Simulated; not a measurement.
**Al₂H+ (quintet): correlated methods under varied settings**

What do other methods and options give for Al₂H+ (quintet) at this geometry, and how long do they take?

The runs use an electronic-structure code, Gaussian basis; the settings change from run to run.

22 further runs of the same task are left out: 9 that didn't finish, 13 set aside as unsound or not needed.

### 1 What is computed

The geometry is a PBE0/def2-TZVP stationary point (not a proven minimum) of the parent state, kept for this charge and spin.

3 atoms, charge 1, spin multiplicity 5.

Atoms are counted from 1 here; the program's logs count them from 0.

Bond lengths: Al1–Al2 2.360 Å, Al1–H3 1.583 Å. Angles: Al2–Al1–H3 180.0°.

### 2 MP2 on ROHF/cc-pVDZ

The input, in.yaml:

```yaml
crystal:
  periodic: [false, false, false]
  atoms:
    - {symbol: Al, position_ang: [0.000000, 0.000000, 0.259056]}
    - {symbol: Al, position_ang: [0.000000, 0.000000, -2.101360]}
    - {symbol: H, position_ang: [0.000000, 0.000000, 1.842303]}
basis:
  gaussian: {orbitals: cc-pVDZ}
total_charge: 1
magnetization: {spin_polarized: false, initial_magnetization: 4}
correlation: {method: mp2, electrons: outside_noble_gas}
```

Run with:

```
$ dft run in.yaml --threads 1 --pin off --events-out ev --progress --plain --max-ram 2393MiB
```

Log:

```text
Functional definition: HF
  name "HF"
  cite "Fock, Z. Phys. 61, 126 (1930) doi:10.1007/BF01340294"
  parent pbe
  exchange = exact_x
  correlation = 0
406 factors; integrals over basis functions are off by at most 1.0e-3 eV
mean field evaluation 1: about -13168.4395 eV, gradient 6.8e0 eV
mean field evaluation 2: about -13168.4450 eV, gradient 6.8e0 eV
mean field evaluation 4: about -13169.4669 eV, gradient 1.8e0 eV
mean field evaluation 8: about -13168.7855 eV, gradient 4.3e0 eV
mean field evaluation 16: about -13170.1708 eV, gradient 3.3e-6 eV
mean field -13170.17080030 eV, -483.9948498487 hartree, gradient 7.2e-6 eV, S^2 6.000000; 0 other end points of the search recorded, 0 dependent functions left out
mean field evaluation 32: about -13170.2015 eV, gradient 5.3e-5 eV
10 core orbitals not correlated: weight in the atoms' cores, before any rotation towards them, 1.000 or more for the frozen orbitals, at most 0.000 for the correlated occupied ones
reference -13170.17080030 eV, -483.9948498487 hartree; 5, 1 occupied and 26, 30 virtual orbitals, 406 factors
second order -1.33150683 eV of doubles, -0.00819975 eV of singles
Total energy: -13171.51050689 eV, -484.0440831576 hartree
```

It took 0.36 s on 1 thread of Arm Neoverse V1, shared host.

### 3 MP2 on ROHF/6-31G

in.yaml: that of step 2 with these lines changed.

```diff
@@ -7,3 +7,3 @@
 basis:
-  gaussian: {orbitals: cc-pVDZ}
+  gaussian: {orbitals: 6-31G}
 total_charge: 1
@@ -11 +11,3 @@
 correlation: {method: mp2, electrons: outside_noble_gas}
+accuracy: high
+scf: {lower_state_search: off}
```

Same command.

Log, shortened:

```text
Functional definition: HF
  name "HF"
  cite "Fock, Z. Phys. 61, 126 (1930) doi:10.1007/BF01340294"
  parent pbe
[...]
571 factors; integrals over basis functions are off by at most 2.6e-9 eV
[...]
mean field -13167.97303119 eV, -483.9140833236 hartree, gradient 1.3e-8 eV, S^2 6.000000; 0 other end points of the search recorded, 0 dependent functions left out
10 core orbitals not correlated: weight in the atoms' cores, before any rotation towards them, 1.000 or more for the frozen orbitals, at most 0.000 for the correlated occupied ones
reference -13167.97303119 eV, -483.9140833236 hartree; 5, 1 occupied and 13, 17 virtual orbitals, 571 factors
second order -0.87735544 eV of doubles, -0.01119863 eV of singles
Total energy: -13168.86158527 eV, -483.9467370836 hartree
Checks for a lower state left out: stability, starts, cluster_reference, orbital_swaps, neighbouring_geometries, increment
```

Run time: 0.3 s. Hardware: 1 thread of Arm Neoverse V1, shared host.

### 4 CCSD on UHF/6-31G

The input, in.yaml:

```yaml
crystal:
  periodic: [false, false, false]
  atoms:
    - {symbol: Al, position_ang: [0.000000, 0.000000, 0.259056]}
    - {symbol: Al, position_ang: [0.000000, 0.000000, -2.101360]}
    - {symbol: H, position_ang: [0.000000, 0.000000, 1.842303]}
basis:
  gaussian: {orbitals: 6-31G}
total_charge: 1
magnetization: {spin_polarized: true, initial_magnetization: 4}
correlation: {method: ccsd, electrons: all, diis_vectors: 1}
scf: {omitted_lower_state_checks: [cluster_reference]}
```

The command is unchanged.

Log, shortened:

```text
Functional definition: HF
  name "HF"
  cite "Fock, Z. Phys. 61, 126 (1930) doi:10.1007/BF01340294"
  parent pbe
[...]
308 factors; integrals over basis functions are off by at most 1.4e-4 eV
[...]
mean field -13168.02100564 eV, -483.9158463522 hartree, gradient 6.8e-6 eV, S^2 6.016667; 2 other end points of the search recorded, 0 dependent functions left out
reference -13168.02100564 eV, -483.9158463522 hartree; 15, 11 occupied and 13, 17 virtual orbitals, 308 factors
second order -1.04384578 eV of doubles, -0.00000000 eV of singles
cycle   1  -1.31738724 eV  change   -2.7e-1 eV  update   7.2e-2
[...]
cycle  21  -1.61603492 eV  change   -2.3e-5 eV  update   1.7e-5
Total energy: -13169.63704056 eV, -483.9752345400 hartree
Checks for a lower state left out: cluster_reference
```

Wall time 0.66 s (1 thread of Arm Neoverse V1, shared host).

From the report: ⟨S²⟩ of the determinant 6.017 (pure quintet: 6.00); correlation -1.6160 eV; T1 0.030; largest double amplitude 0.12.

### 5 BCCD(T) on ROHF/def2-mTZVP

The input, in.yaml:

```yaml
crystal:
  periodic: [false, false, false]
  atoms:
    - {symbol: Al, position_ang: [0.000000, 0.000000, 0.259056]}
    - {symbol: Al, position_ang: [0.000000, 0.000000, -2.101360]}
    - {symbol: H, position_ang: [0.000000, 0.000000, 1.842303]}
basis:
  gaussian: {orbitals: def2-mTZVP}
total_charge: 1
magnetization: {spin_polarized: false, initial_magnetization: 4}
correlation: {method: bccd_t, electrons: outside_noble_gas, diis_vectors: 1}
```

Same command.

Log, shortened:

```text
Functional definition: HF
  name "HF"
  cite "Fock, Z. Phys. 61, 126 (1930) doi:10.1007/BF01340294"
  parent pbe
[...]
421 factors; integrals over basis functions are off by at most 9.7e-4 eV
[...]
mean field -13169.61377120 eV, -483.9743794069 hartree, gradient 1.1e-6 eV, S^2 6.000000; 7 other end points of the search recorded, 0 dependent functions left out
[...]
determinant -13169.61377120 eV, -483.9743794069 hartree, with singles and doubles -13171.33970249 eV, -484.0378062117 hartree
determinant -13167.07613763 eV, -483.8811230932 hartree, with singles and doubles -13168.84567682 eV, -483.9461524588 hartree
determinant -13167.00785276 eV, -483.8786136705 hartree, with singles and doubles -13168.79395655 eV, -483.9442517741 hartree
determinant -13166.70425308 eV, -483.8674565878 hartree, with singles and doubles -13168.54465930 eV, -483.9350902691 hartree
10 core orbitals not correlated: weight in the atoms' cores, before any rotation towards them, 1.000 or more for the frozen orbitals, at most 0.000 for the correlated occupied ones
reference -13169.61377120 eV, -483.9743794069 hartree; 5, 1 occupied and 32, 36 virtual orbitals, 421 factors
second order -1.13615446 eV of doubles, -0.00954083 eV of singles
cycle   1  -1.76601339 eV  change   -1.2e-1 eV  update   3.4e-2
[...]
cycle  31  -1.77649848 eV  change   -2.8e-7 eV  update   2.1e-6
perturbative correction -0.08814122 eV, -0.0032391300 hartree
Total energy: -13171.47841090 eV, -484.0429036519 hartree
```

It took 2.4 s on 1 thread of Arm Neoverse V1, shared host.

From the report: correlation -1.8646 eV; largest double amplitude 0.10.

### 6 NEVPT2(14,9)/STO-3G

in.yaml: that of step 5 with these lines changed.

```diff
@@ -7,5 +7,6 @@
 basis:
-  gaussian: {orbitals: def2-mTZVP}
+  gaussian: {orbitals: STO-3G}
 total_charge: 1
 magnetization: {spin_polarized: false, initial_magnetization: 4}
-correlation: {method: bccd_t, electrons: outside_noble_gas, diis_vectors: 1}
+correlation: {method: sc_nevpt2, electrons: all, active_space: {window: {electrons: 14, orbitals: 9}}}
+accuracy: high
```

Launched as before.

Log, shortened:

```text
Functional definition: HF
  name "HF"
  cite "Fock, Z. Phys. 61, 126 (1930) doi:10.1007/BF01340294"
  parent pbe
[...]
317 factors; integrals over basis functions are off by at most 1.3e-8 eV
[...]
mean field -13010.40070408 eV, -478.1234071088 hartree, gradient 2.1e-8 eV, S^2 6.000000; 9 other end points of the search recorded, 0 dependent functions left out
reference -13010.40070408 eV, -478.1234071088 hartree; 15, 11 occupied and 4, 8 virtual orbitals, 317 factors
state -13010.41158775 eV, -478.1238070762 hartree
state -13010.41158775 eV, -478.1238070762 hartree; corrected -13011.09804392 eV, -478.1490338752 hartree
WARN: 5 active orbitals are nearly empty or full. The corrections depend on them more than the energy does, and are more stable in an active space without them
Total energy: -13011.09804392 eV, -478.1490338752 hartree
```

It took 2.4 s on 1 thread of Arm Neoverse V1, shared host.

From the report: 66 determinants; active occupations 2.00, 2.00, 2.00, 2.00, 2.00, 1.00, 1.00, 1.00, 1.00. The report marks this result as in doubt.

### 7 CASSCF(4,9)/6-31G

The input, in.yaml:

```yaml
crystal:
  periodic: [false, false, false]
  atoms:
    - {symbol: Al, position_ang: [0.000000, 0.000000, 0.259056]}
    - {symbol: Al, position_ang: [0.000000, 0.000000, -2.101360]}
    - {symbol: H, position_ang: [0.000000, 0.000000, 1.842303]}
basis:
  gaussian: {orbitals: 6-31G}
total_charge: 1
magnetization: {spin_polarized: false, initial_magnetization: 4}
correlation: {active_space: {window: {electrons: 4, orbitals: 9}}}
accuracy: high
```

Same command.

Log:

```text
Functional definition: HF
  name "HF"
  cite "Fock, Z. Phys. 61, 126 (1930) doi:10.1007/BF01340294"
  parent pbe
  exchange = exact_x
  correlation = 0
571 factors; integrals over basis functions are off by at most 2.6e-9 eV
mean field evaluation 1: about -13166.8190 eV, gradient 6.3e0 eV
mean field evaluation 2: about -13166.8558 eV, gradient 6.4e0 eV
mean field evaluation 4: about -13167.5722 eV, gradient 1.3e0 eV
mean field evaluation 8: about -13167.5917 eV, gradient 4.9e-1 eV
mean field evaluation 16: about -13167.9730 eV, gradient 1.7e-8 eV
mean field evaluation 32: about -13167.9730 eV, gradient 2.1e-8 eV
mean field -13167.97303119 eV, -483.9140833236 hartree, gradient 1.3e-8 eV, S^2 6.000000; 3 other end points of the search recorded, 0 dependent functions left out
reference -13167.97303119 eV, -483.9140833236 hartree; 15, 11 occupied and 13, 17 virtual orbitals, 571 factors
state -13168.42321396 eV, -483.9306272352 hartree
Total energy: -13168.42321396 eV, -483.9306272352 hartree
```

Wall time 1.4 s (1 thread of Arm Neoverse V1, shared host).

From the report: 126 determinants; active occupations 1.00, 0.99, 0.97, 0.97, 0.03, 0.03, 0.01, 0.00, 0.00.

### 8 NEVPT4(SD)(6,8)/6-31G

in.yaml: that of step 7 with these lines changed.

```diff
@@ -10,3 +10,2 @@
 magnetization: {spin_polarized: false, initial_magnetization: 4}
-correlation: {active_space: {window: {electrons: 4, orbitals: 9}}}
-accuracy: high
+correlation: {method: fic_nevpt4_sd, electrons: outside_noble_gas, active_space: {window: {electrons: 6, orbitals: 8}}}
```

The command is unchanged.

Log:

```text
Functional definition: HF
  name "HF"
  cite "Fock, Z. Phys. 61, 126 (1930) doi:10.1007/BF01340294"
  parent pbe
  exchange = exact_x
  correlation = 0
308 factors; integrals over basis functions are off by at most 1.4e-4 eV
mean field evaluation 1: about -13166.8224 eV, gradient 6.3e0 eV
mean field evaluation 2: about -13166.8565 eV, gradient 6.4e0 eV
mean field evaluation 4: about -13167.5720 eV, gradient 1.3e0 eV
mean field evaluation 8: about -13167.5918 eV, gradient 4.9e-1 eV
mean field evaluation 16: about -13167.9728 eV, gradient 1.5e-6 eV
mean field evaluation 32: about -13167.9536 eV, gradient 4.0e-1 eV
mean field -13167.97283143 eV, -483.9140759826 hartree, gradient 1.7e-6 eV, S^2 6.000000; 3 other end points of the search recorded, 0 dependent functions left out
reference -13167.97283143 eV, -483.9140759826 hartree; 15, 11 occupied and 13, 17 virtual orbitals, 308 factors
state -13169.11663505 eV, -483.9561099902 hartree
state -13169.11663505 eV, -483.9561099902 hartree; corrected -13169.53571404 eV, -483.9715108591 hartree
Total energy: -13169.53571404 eV, -483.9715108591 hartree
```

Run time: 1.3 s. Hardware: 1 thread of Arm Neoverse V1, shared host.

From the report: 120 determinants; active occupations 1.92, 1.03, 0.98, 0.97, 0.97, 0.05, 0.04, 0.04.

### 9 NEVPT2(12,8)/6-31G

The input, in.yaml:

```yaml
crystal:
  periodic: [false, false, false]
  atoms:
    - {symbol: Al, position_ang: [0.000000, 0.000000, 0.259056]}
    - {symbol: Al, position_ang: [0.000000, 0.000000, -2.101360]}
    - {symbol: H, position_ang: [0.000000, 0.000000, 1.842303]}
basis:
  gaussian: {orbitals: 6-31G, fitting: {mean_field: def2-universal-jkfit}}
total_charge: 1
magnetization: {spin_polarized: false, initial_magnetization: 4}
correlation: {method: sc_nevpt2, electrons: all, active_space: {window: {electrons: 12, orbitals: 8}}}
output: {forces: true}
```

Launched as before.

Log, shortened:

```text
Functional definition: HF
  name "HF"
  cite "Fock, Z. Phys. 61, 126 (1930) doi:10.1007/BF01340294"
  parent pbe
[...]
274 factors; integrals over basis functions are off by at most 9.1e-2 eV
[...]
mean field -13167.97280255 eV, -483.9140749213 hartree, gradient 1.8e-6 eV, S^2 6.000000; 3 other end points of the search recorded, 0 dependent functions left out
reference -13167.97280255 eV, -483.9140749213 hartree; 15, 11 occupied and 13, 17 virtual orbitals, 274 factors
state -13167.97487038 eV, -483.9141509125 hartree
state -13167.97487038 eV, -483.9141509125 hartree; corrected -13168.49710824 eV, -483.9333427999 hartree
WARN: 4 active orbitals are nearly empty or full. The corrections depend on them more than the energy does, and are more stable in an active space without them
[...]
Total energy: -13168.49710824 eV, -483.9333427999 hartree
Atom 0 at     0.000000     0.000000     0.259056 Å, force    -0.000000     0.000000     2.646766 eV/Å
Atom 1 at     0.000000     0.000000    -2.101360 Å, force    -0.000000    -0.000000    -2.459511 eV/Å
Atom 2 at     0.000000     0.000000     1.842303 Å, force     0.000000     0.000000    -0.187255 eV/Å
Dipole moment:     0.000000     0.000000     0.145606 e Å
```

Wall time 3 s (1 thread of Arm Neoverse V1, shared host).

From the report: 24 determinants; active occupations 2.00, 2.00, 2.00, 2.00, 1.00, 1.00, 1.00, 1.00. The report marks this result as in doubt.

### 10 BCCD(T)/6-31G

The input, in.yaml:

```yaml
crystal:
  periodic: [false, false, false]
  atoms:
    - {symbol: Al, position_ang: [0.000000, 0.000000, 0.259056]}
    - {symbol: Al, position_ang: [0.000000, 0.000000, -2.101360]}
    - {symbol: H, position_ang: [0.000000, 0.000000, 1.842303]}
basis:
  gaussian: {orbitals: 6-31G, point_charges: [{charge: 1.00, position_ang: [2.535, 0.515, -0.440]}]}
total_charge: 1
magnetization: {spin_polarized: true, initial_magnetization: 4}
hamiltonian: {xc: {name: PBE}}
correlation: {method: bccd_t, electrons: outside_noble_gas}
```

The command is unchanged.

Log, shortened:

```text
Functional definition: PBE
  name "PBE"
  cite "Perdew, Burke & Ernzerhof, Phys. Rev. Lett. 77, 3865 (1996) doi:10.1103/PhysRevLett.77.3865"
  parent pbe
[...]
308 factors; integrals over basis functions are off by at most 1.4e-4 eV
[...]
mean field -13183.61011378 eV, -484.4887355095 hartree, gradient 8.2e-6 eV, S^2 6.001108; 1 other end points of the search recorded, 0 dependent functions left out
10 core orbitals not correlated: weight in the atoms' cores, before any rotation towards them, 1.000 or more for the frozen orbitals, at most 0.000 for the correlated occupied ones
reference -13163.51639064 eV, -483.7503048041 hartree; 5, 1 occupied and 13, 17 virtual orbitals, 308 factors
second order -1.25090210 eV of doubles, -0.17075942 eV of singles
cycle   1  -1.66478632 eV  change   -2.8e-1 eV  update   7.0e-2
[...]
cycle  14  -1.83246180 eV  change    2.0e-6 eV  update   3.3e-6
perturbative correction -0.06412883 eV, -0.0023566909 hartree
WARN: these amplitudes may be one of several solutions (largest doubles amplitude 0.13, level shift 0.32 eV)
Total energy: -13165.41298127 eV, -483.8200032241 hartree
```

It took 1.3 s on 1 thread of Arm Neoverse V1, shared host.

From the report: ⟨S²⟩ of the determinant 6.001 (pure quintet: 6.00); correlation -1.8966 eV; largest double amplitude 0.13. The report flags that the cluster equations may have other roots.

### 11 The runs in one table

Where basis and cores are those of an earlier FCI/6-31G run (-13169.5635 eV), and the state is the same kind, the miss against it is given. † marks a result that the program doubts.

| level | correlated | functions | energy (eV) | from FCI (meV) | time |
| --- | --- | --- | --- | --- | --- |
| MP2 on ROHF/cc-pVDZ | outside noble gas | 41 | -13171.5105 |  | 0.36 s |
| MP2 on ROHF/6-31G | outside noble gas | 28 | -13168.8616 | 701.9 | 0.3 s |
| CCSD on UHF/6-31G | all | 28 | -13169.6370 |  | 0.66 s |
| BCCD(T) on ROHF/def2-mTZVP | outside noble gas | 47 | -13171.4784 |  | 2.4 s |
| NEVPT2(14,9)/STO-3G † | all | 19 | -13011.0980 |  | 2.4 s |
| CASSCF(4,9)/6-31G |  | 28 | -13168.4232 | 1140.3 | 1.4 s |
| NEVPT4(SD)(6,8)/6-31G | outside noble gas | 28 | -13169.5357 | 27.8 | 1.3 s |
| NEVPT2(12,8)/6-31G † | all | 28 | -13168.4971 |  | 3 s |
| BCCD(T)/6-31G (beside a point charge, on PBE orbitals) † | outside noble gas | 28 | -13165.4130 |  | 1.3 s |

### 12 Summary of results

| quantity | value |
| --- | --- |
| runs | 9 |
| quickest | MP2 on ROHF/6-31G, 0.3 s |
| slowest | NEVPT2(12,8)/6-31G †, 3 s |

What this shows: Total energies in different bases, with other cores or another treatment of relativity can't be set against each other. NEVPT2(12,8)/6-31G † took 10 times as long as MP2 on ROHF/6-31G; the jobs differ in more than the method. Among the correlated runs with a miss given, it spans +28 to +702 meV. Hartree-Fock, CASSCF and CASCI lack dynamic correlation by design.
